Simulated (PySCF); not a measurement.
## Isomers of C4H8O: computed energies against enthalpies of formation

**What was measured.**

From CRC Handbook of Chemistry and Physics, for the gas at 298.15 K: enthalpy of formation of `CCC(C)=O` (2-butanone) -238.5 kJ/mol; enthalpy of formation of `CC(C)C=O` (isobutyraldehyde) -215.7 kJ/mol; enthalpy of formation of `C1CCOC1` (tetrahydrofuran) -184.1 kJ/mol; enthalpy of formation of `C=COCC` (ethyl vinyl ether) -140.8 kJ/mol.

The runs below try to reproduce these values; the comparison stands at the end.

Differences of these values give the isomerisation enthalpies. Geometries: GFN2-xTB; runs in PySCF, gas phase, with a dispersion term only where the level names one. Total electronic energies (Eh):

| SMILES | PBE0/def2-SVPD |
| --- | --- |
| CCC(C)=O | -232.03873 |
| CC(C)C=O | -232.02673 |
| C1CCOC1 | -232.02578 |
| C=COCC | -232.00009 |

Zero-point and thermal terms are left out, so the computed numbers are electronic energies.

## Comparison

Relative to `CCC(C)=O`, the lowest by measurement, in kJ/mol (measured: enthalpies at 298.15 K; computed: electronic energies):

```json
{"SMILES": "CCC(C)=O", "measured": "0.0", "PBE0/def2-SVPD": "0.0"}
{"SMILES": "CC(C)C=O", "measured": "22.8", "PBE0/def2-SVPD": "31.5"}
{"SMILES": "C1CCOC1", "measured": "54.4", "PBE0/def2-SVPD": "34.0"}
{"SMILES": "C=COCC", "measured": "97.7", "PBE0/def2-SVPD": "101.4"}
```

Measured values: -238.5 kJ/mol (298.15 K; CRC Handbook of Chemistry and Physics) for the first row; the others come from the same table. Mean unsigned miss over the other isomers: PBE0/def2-SVPD 10.9 kJ/mol. One conformer stands for `CCC(C)=O`, `CC(C)C=O` and `C=COCC`, not necessarily the lowest, while the measurement averages over conformers. Where a level misses, the cause wasn't examined.

Shape of the structure used: `[CH3:1][CH:2]([CH3:3])[CH:4]=[O:5]`: C1–C2–C4–O5 122°.

Time and hardware: 4 timed runs behind this (TDDFT PBE0/def2-SVPD; inputs of 13 atoms) needed 14 to 37 s of wall time each, on one thread of Arm Neoverse V1 or Intel Xeon at 2.5 GHz (where recorded). Some hosts were shared with other jobs, which can slow a run.
